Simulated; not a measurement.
With DFT-PBE with PAW potentials, Ni in the fcc (Cu type) structure (Fm-3m) relaxes to a = 3.519 Å. Ni has 12 nearest neighbours from 2.49 Å (cuboctahedral).

Electronic character: metallic (no gap). The magnetic state found is ferromagnetic. The net moment is 0.64 μB per atom.

Measured, for comparison: a (Å) 3.508 [static lattice; 0 K; as given in Daniel Mejia-Rodriguez, S. B. Trickey, Physical review. B. (2018), arXiv:1807.09216] against 3.519. The calculation is for a static lattice.

The cell was relaxed with PBE under the symmetry of its start. Magnetic state: ferromagnetic, chosen from 3 collinear starts compared on coarse meshes (ties went to the first, and starts can fall back to one state), not a proven ground state. Textbook magnetic order: ferromagnetic.

Potentials: the earlier of the program's two PAW sets.
